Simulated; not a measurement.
**Property card for HfRu**

HfRu:
```cif
data_HfRu
_chemical_formula_sum 'Ru1 Hf1'
_space_group_name_H-M_alt 'Pm-3m'
_space_group_IT_number 221
_space_group_name_Hall '-P 4 2 3'
_cell_length_a 3.23021
_cell_length_b 3.23021
_cell_length_c 3.23021
_cell_angle_alpha 90.000
_cell_angle_beta 90.000
_cell_angle_gamma 90.000
loop_
_atom_site_label
_atom_site_type_symbol
_atom_site_symmetry_multiplicity
_atom_site_Wyckoff_symbol
_atom_site_fract_x
_atom_site_fract_y
_atom_site_fract_z
_atom_site_occupancy
Ru1 Ru 1 b 0.50000 0.50000 0.50000 1
Hf1 Hf 1 a 0.00000 0.00000 0.00000 1
```

Space group Pm-3m (No. 221), CsCl type; conventional cell a = b = c = 3.2302 Å, α = β = γ = 90.00°.

Method: r²SCAN in a plane-wave PAW code. Structure relaxed to zero pressure with the same functional. Other levels are named where they apply.

Cell and energy:

```yaml
volume_per_atom: 16.85 Å³
density: 13.77 g/cm³
Formation energy from the elements (no fitted shifts): -0.86 eV/atom
```

Electronic structure:

```yaml
electronic_character: metallic (no gap)
Density of states at the Fermi level: 0.16 states/eV per atom (mean over ±0.08 eV)
Gap with spin–orbit coupling: none (metallic)
```

Mechanics:

```yaml
Bulk modulus (Birch–Murnaghan fit): 2060 kbar
Pressure derivative B′: 4.1
```

Charges:

```yaml
bader_charges: Ru -1.58, Hf +1.58 e
```

Measured values beside these (the calculation is for a static lattice, so differences also hold thermal and zero-point effects unless the basis says static lattice):

| quantity | measured | r²SCAN | basis and source |
|---|---|---|---|
| ΔH_f (eV/atom) | -0.95 | -0.86 | room temperature; 298 K; as given in Amanda Wang, Ryan Kingsbury, Matthew McDermott et al., Scientific Reports (2021), doi:10.1038/s41598-021-94550-5 |

The workflow started from an entry of the Crystallography Open Database (COD). Its standing as an ambient phase is unchecked. Symmetry was held in the r²SCAN relaxation; its stability against distortions is not shown here. The run is not spin-polarised. The references are the lowest solids computed at this level, not always the standard phases. Scalar-relativistic: spin–orbit coupling is off unless named, which matters more the heavier the elements.

Potentials: the later of the program's two PAW sets.
